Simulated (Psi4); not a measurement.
# A workflow on CO2 (carbon dioxide)

Aim: a geometry optimisation (singlet CO2, B3LYP-D4/3-21G), then a single-point energy (doublet [CO2]+, UB3LYP-D4/3-21G), then a structure relaxation (doublet [CO2]+, UB3LYP-D4/3-21G), then the energy (singlet CO2, B3LYP-D4/3-21G) of CO2. 

The results are computed with Psi4 1.11.

**The experiment to reproduce.**

From NIST CCCBDB, for the gas: adiabatic ionisation energy 13.78 eV.

The runs below are set against these values where they give the same quantity.

## Step 1: The structure to begin with

CO2: 3 atoms, total charge 0, spin state singlet. SMILES: `O=C=O`. The coordinates come from a GFN2-xTB relaxation. The run starts from this shape.

Bond lengths: O1–C2 1.144 Å, C2–O3 1.144 Å. Angles: O1–C2–O3 180.0°.

## Step 2: A geometry optimisation at B3LYP-D4/3-21G (density fitting) (run 1)

job.inp reads:

```
memory 1.6 GB

molecule {
  0 1
  O      0.69422869    -2.03994045     0.16480302
  C      0.00032125     0.00017008     0.00018897
  O     -0.69454994     2.03977038    -0.16497309
  units bohr
  symmetry c1
}

set basis 3-21G

e_tot, wfn = opt('b3lyp-d4', return_wfn=True)
print_variables()
```

On the command line:

```sh
psi4 -i job.inp -o job.out -n 1
```

job.out:

```text
[...]
  Running in c1 symmetry.
[...]
  Nuclear repulsion =   59.228958280880633
[...]
  Multiplicity = 1
[...]
  Nalpha       = 11
  Nbeta        = 11
[...]
    Number of basis functions: 27
[...]
   @DF-RKS iter   1:  -187.41246193148768   -1.20627e-01   2.10704e-02 ADIIS/DIIS
[...]
   @DF-RKS iter   7:  -187.52526803412556    2.84217e-14   1.56173e-09 DIIS
[...]
    Orbital Energies [Eh]
    ---------------------
    Doubly Occupied:
       1A    -19.128893     2A    -19.127306     3A    -10.322846
       4A     -1.167587     5A     -1.135158     6A     -0.539440
       7A     -0.512788     8A     -0.512788     9A     -0.496766
      10A     -0.353752    11A     -0.353752
[...]
  @DF-RKS Final Energy:  -187.52526803412556
   => Energetics <=
    Nuclear Repulsion Energy =             57.2729406652308413
    One-Electron Energy =                -369.2465522966200524
    Two-Electron Energy =                 142.6090283833692922
    DFT Exchange-Correlation Energy =     -18.1590963352371908
    Empirical Dispersion Energy =          -0.0015884508684694
    VV10 Nonlocal Energy =                  0.0000000000000000
    Total Energy =                       -187.5252680341255598
[...]
 Multipole Moments:
 ------------------------------------------------------------------------------------
     Multipole            Electronic (a.u.)      Nuclear  (a.u.)        Total (a.u.)
 ------------------------------------------------------------------------------------
 L = 1.  Multiply by 2.5417464519 to convert [e a0] to [Debye]
 Dipole X            :          0.0000144           -0.0000000            0.0000144
 Dipole Y            :          0.0000000           -0.0000000            0.0000000
 Dipole Z            :          0.0000035           -0.0000000            0.0000035
 Magnitude           :                                                    0.0000148
[...]
  -Total Gradient:
     Atom            X                  Y                   Z
    ------   -----------------  -----------------  -----------------
       1       -0.000001821915    -0.000000000006     0.000210880316
       2        0.000003620235     0.000000000012     0.000003701906
       3       -0.000001815691    -0.000000000006    -0.000214581955
[...]
```

On the terminal:

```text
Optimizer: Optimization complete!
```

Wall time 6.3 s (1 thread of AMD EPYC 9R45 (Zen 5), shared host); peak memory 0.27 GiB.

Steps, from the record of the run:

| step | energy from the first frame kept (eV) | largest force (eV/Å) |
| --- | --- | --- |
| 0 | 0.0000 | 4.4452 |
| 1 | -0.1618 | 0.6648 |
| 2 | -0.1661 | 0.0839 |
| 3 | -0.1662 | 0.0110 |

After the run. Bond lengths: O1–C2 1.183 Å, C2–O3 1.183 Å. Angles: O1–C2–O3 180.0°.

## Step 3: The doublet cation: the energy at UB3LYP-D4/3-21G (density fitting) (run 2)

run.py reads:

```python
import psi4

psi4.set_memory(1600000000)
psi4.set_num_threads(1)
psi4.core.set_output_file('co2.out', False)

mol = psi4.geometry("""
1 2
O      0.542070     0.099939    -1.046357
C     -0.000005    -0.000008     0.000001
O     -0.542108    -0.099956     1.046341
""")

options = {'reference': 'uks'}
psi4.set_options(options)

e_tot = psi4.energy('b3lyp-d4/3-21G', molecule=mol)
print('E =', round(e_tot, 9))
```

On the command line:

```sh
python run.py
```

co2.out:

```text
[...]
  Running in c1 symmetry.
[...]
  Nuclear repulsion =   57.272930102589477
[...]
  Multiplicity = 2
[...]
  Nalpha       = 11
  Nbeta        = 10
[...]
    Number of basis functions: 27
[...]
   @DF-UKS iter   1:  -186.98660480619426    1.69915e-01   1.10039e-02 DIIS/ADIIS
[...]
   @DF-UKS iter   9:  -187.03270771496278   -4.89976e-09   2.13466e-07 DIIS
[...]
   @S^2 Observed:                7.813503206E-01
[...]
    Orbital Energies [Eh]
    ---------------------
    Alpha Occupied:
       1A    -19.585041     2A    -19.583454     3A    -10.716380
       4A     -1.587020     5A     -1.564905     6A     -0.932225
       7A     -0.924273     8A     -0.896297     9A     -0.895823
      10A     -0.803473    11A     -0.757499
    Alpha Virtual:
      12A     -0.371526    13A     -0.353312    14A     -0.270478
      15A      0.190463    16A      0.307146    17A      0.310535
      18A      0.452918    19A      0.648190    20A      0.962203
      21A      0.995804    22A      1.086950    23A      1.170879
      24A      1.187484    25A      1.219122    26A      2.522248
[...]
  @DF-UKS Final Energy:  -187.03270771496278
   => Energetics <=
    Nuclear Repulsion Energy =             57.2729301025894770
    One-Electron Energy =                -360.3713277482220292
    Two-Electron Energy =                 133.8457642859721091
    DFT Exchange-Correlation Energy =     -17.7788773905935500
    Empirical Dispersion Energy =          -0.0011969647087990
    VV10 Nonlocal Energy =                  0.0000000000000000
    Total Energy =                       -187.0327077149627826
[...]
 Multipole Moments:
 ------------------------------------------------------------------------------------
     Multipole            Electronic (a.u.)      Nuclear  (a.u.)        Total (a.u.)
 ------------------------------------------------------------------------------------
 L = 1.  Multiply by 2.5417464519 to convert [e a0] to [Debye]
 Dipole X            :          0.0000191           -0.0000000            0.0000191
 Dipole Y            :         -0.0000025            0.0000000           -0.0000025
 Dipole Z            :         -0.0000020           -0.0000000           -0.0000020
 Magnitude           :                                                    0.0000193
[...]
```

Standard output:

```text
E = -187.032707715
```

It took 3.9 s on 1 thread of AMD EPYC 9R45 (Zen 5), shared host; peak memory 0.24 GiB.

## Step 4: The doublet cation: a structure relaxation at UB3LYP-D4/3-21G (density fitting) (run 3)

job.in reads:

```
memory 1600 MB

molecule geom {
  1 2
  O      0.542070     0.099939    -1.046357
  C     -0.000005    -0.000008     0.000001
  O     -0.542108    -0.099956     1.046341
  symmetry c1
}

set {
  basis     3-21G
  reference uks
}

result, w = opt("b3lyp-d4", return_wfn=True)
print_variables()
```

On the command line:

```sh
psi4 -i job.in -o job.out -n 1
```

job.out:

```text
[...]
  Running in c1 symmetry.
[...]
  Nuclear repulsion =   57.272930102589477
[...]
  Multiplicity = 2
[...]
  Nalpha       = 11
  Nbeta        = 10
[...]
    Number of basis functions: 27
[...]
   @DF-UKS iter   1:  -186.98660480619426    1.69915e-01   1.10039e-02 DIIS/ADIIS
[...]
   @DF-UKS iter   8:  -187.03333854920066   -3.60956e-12   5.13728e-09 DIIS
[...]
   @S^2 Observed:                7.839813803E-01
[...]
    Orbital Energies [Eh]
    ---------------------
    Alpha Occupied:
       1A    -19.585846     2A    -19.584217     3A    -10.718577
       4A     -1.578451     5A     -1.556137     6A     -0.933322
       7A     -0.917770     8A     -0.894606     9A     -0.889224
      10A     -0.801917    11A     -0.755760
    Alpha Virtual:
      12A     -0.378449    13A     -0.360746    14A     -0.280145
      15A      0.191269    16A      0.310362    17A      0.313457
      18A      0.422688    19A      0.641502    20A      0.960778
      21A      0.994457    22A      1.089797    23A      1.176867
      24A      1.183262    25A      1.215013    26A      2.500150
[...]
  @DF-UKS Final Energy:  -187.03333854920066
   => Energetics <=
    Nuclear Repulsion Energy =             56.6171360037241413
    One-Electron Energy =                -359.1347932409773307
    Two-Electron Energy =                 133.2450511457044229
    DFT Exchange-Correlation Energy =     -17.7595379311867170
    Empirical Dispersion Energy =          -0.0011945264652196
    VV10 Nonlocal Energy =                  0.0000000000000000
    Total Energy =                       -187.0333385492006641
[...]
 Multipole Moments:
 ------------------------------------------------------------------------------------
     Multipole            Electronic (a.u.)      Nuclear  (a.u.)        Total (a.u.)
 ------------------------------------------------------------------------------------
 L = 1.  Multiply by 2.5417464519 to convert [e a0] to [Debye]
 Dipole X            :          0.0000053           -0.0000000            0.0000053
 Dipole Y            :         -0.0000003            0.0000000           -0.0000003
 Dipole Z            :         -0.0000010           -0.0000000           -0.0000010
 Magnitude           :                                                    0.0000054
[...]
  -Total Gradient:
     Atom            X                  Y                   Z
    ------   -----------------  -----------------  -----------------
       1       -0.000000366899     0.000000007332     0.000201226213
       2        0.000000728331    -0.000000014473     0.000000966396
       3       -0.000000365360     0.000000007286    -0.000202192621
[...]
```

Standard output:

```text
Optimizer: Optimization complete!
```

Wall time 6.9 s (1 thread of AMD EPYC 9R45 (Zen 5), shared host); peak memory 0.27 GiB.

Step by step:

| step | energy from the first frame kept (eV) | largest force (eV/Å) |
| --- | --- | --- |
| 0 | 0.0000 | 1.2631 |
| 1 | -0.0167 | 0.2132 |
| 2 | -0.0172 | 0.0104 |

After the run. Bond lengths: O1–C2 1.196 Å, C2–O3 1.196 Å. Angles: O1–C2–O3 180.0°.

## Step 5: The energy at B3LYP-D4/3-21G (density fitting) (run 4)

co2.sdf reads:

```

     RDKit          3D

  3  2  0  0  0  0  0  0  0  0999 V2000
    0.5483    0.1011   -1.0585 O   0  0  0  0  0  0  0  0  0  0  0  0
   -0.0000   -0.0000   -0.0000 C   0  0  0  0  0  0  0  0  0  0  0  0
   -0.5484   -0.1011    1.0585 O   0  0  0  0  0  0  0  0  0  0  0  0
  2  1  2  0
  3  2  2  0
M  END
$$$$
```

job.py reads:

```python
import psi4
from rdkit import Chem

psi4.set_memory(1600000000)
psi4.set_num_threads(1)
psi4.set_output_file('psi4.out', False)

rd = Chem.SDMolSupplier('co2.sdf', removeHs=False, sanitize=False)[0]
xyz = rd.GetConformer().GetPositions()
atoms = '\n'.join(f'{a.GetSymbol()} {x:.4f} {y:.4f} {z:.4f}' for a, (x, y, z) in zip(rd.GetAtoms(), xyz))
m = psi4.geometry('0 1\n' + atoms + '\nsymmetry c1')

e_tot = psi4.energy("b3lyp-d4/3-21G", molecule=m)
print(f'b3lyp-d4/3-21G energy: {e_tot:.10f} Eh')
```

On the command line:

```sh
python job.py
```

psi4.out:

```text
[...]
  Running in c1 symmetry.
[...]
  Nuclear repulsion =   56.616241606069373
[...]
  Multiplicity = 1
[...]
  Nalpha       = 11
  Nbeta        = 11
[...]
    Number of basis functions: 27
[...]
   @DF-RKS iter   1:  -187.41336985230694   -3.02668e-01   2.09537e-02 ADIIS/DIIS
[...]
   @DF-RKS iter   7:  -187.52461764990466   -3.94925e-07   5.90031e-07 DIIS
[...]
    Orbital Energies [Eh]
    ---------------------
    Doubly Occupied:
       1A    -19.131399     2A    -19.129770     3A    -10.326437
       4A     -1.160542     5A     -1.127923     6A     -0.542263
       7A     -0.507693     8A     -0.507693     9A     -0.496421
      10A     -0.353242    11A     -0.353242
[...]
  @DF-RKS Final Energy:  -187.52461764990466
   => Energetics <=
    Nuclear Repulsion Energy =             56.6162416060693729
    One-Electron Energy =                -367.9744400170087033
    Two-Electron Energy =                 141.9741897970228024
    DFT Exchange-Correlation Energy =     -18.1390240734737667
    Empirical Dispersion Energy =          -0.0015849625143702
    VV10 Nonlocal Energy =                  0.0000000000000000
    Total Energy =                       -187.5246176499046555
[...]
 Multipole Moments:
 ------------------------------------------------------------------------------------
     Multipole            Electronic (a.u.)      Nuclear  (a.u.)        Total (a.u.)
 ------------------------------------------------------------------------------------
 L = 1.  Multiply by 2.5417464519 to convert [e a0] to [Debye]
 Dipole X            :          0.0000357           -0.0000001            0.0000356
 Dipole Y            :         -0.0000074            0.0000000           -0.0000074
 Dipole Z            :         -0.0000747            0.0000001           -0.0000747
 Magnitude           :                                                    0.0000830
[...]
```

The script printed:

```text
b3lyp-d4/3-21G energy: -187.5246176499 Eh
```

Run time: 3.3 s. Hardware: 1 thread of AMD EPYC 9R45 (Zen 5), shared host; peak memory 0.27 GiB.

## Step 6: Summary of results

```
                                                               quantity          value
                         run 1, B3LYP-D4/3-21G: total energy at the end  -187.52527 Eh
                                   run 1, B3LYP-D4/3-21G: dipole moment         0.00 D
                                     run 1, B3LYP-D4/3-21G: HOMO energy       -9.63 eV
                                     run 1, B3LYP-D4/3-21G: LUMO energy        0.66 eV
                                   run 1, B3LYP-D4/3-21G: HOMO–LUMO gap       10.28 eV
                               run 1, B3LYP-D4/3-21G: dispersion energy   -4.17 kJ/mol
                                    doublet cation, run 2: total energy  -187.03271 Eh
              doublet cation, run 2: HOMO energy (highest over α and β)      -20.01 eV
               doublet cation, run 2: LUMO energy (lowest over α and β)      -17.11 eV
                               doublet cation, run 2: dispersion energy   -3.14 kJ/mol
                                            doublet cation, run 2: ⟨S²⟩          0.781
                         doublet cation, run 3: total energy at the end  -187.03334 Eh
              doublet cation, run 3: HOMO energy (highest over α and β)      -19.95 eV
               doublet cation, run 3: LUMO energy (lowest over α and β)      -17.05 eV
                               doublet cation, run 3: dispersion energy   -3.14 kJ/mol
                                            doublet cation, run 3: ⟨S²⟩          0.784
                                    run 4, B3LYP-D4/3-21G: total energy  -187.52462 Eh
                                     run 4, B3LYP-D4/3-21G: HOMO energy       -9.61 eV
                                     run 4, B3LYP-D4/3-21G: LUMO energy        0.41 eV
                                   run 4, B3LYP-D4/3-21G: HOMO–LUMO gap       10.03 eV
                               run 4, B3LYP-D4/3-21G: dispersion energy   -4.16 kJ/mol
adiabatic ionisation energy (to the doublet cation, no zero-point term)      13.386 eV
```

The adiabatic ionisation energy (to the doublet cation, no zero-point term) is 13.39 eV (309 kcal/mol). The measured adiabatic value is 13.78 eV (NIST CCCBDB), which includes the change in zero-point energy. The optimisation (run 1, B3LYP-D4/3-21G) took 4 steps and changed the energy by -0.166 eV. The optimisation (doublet cation, run 3) took 3 steps and changed the energy by -0.017 eV.
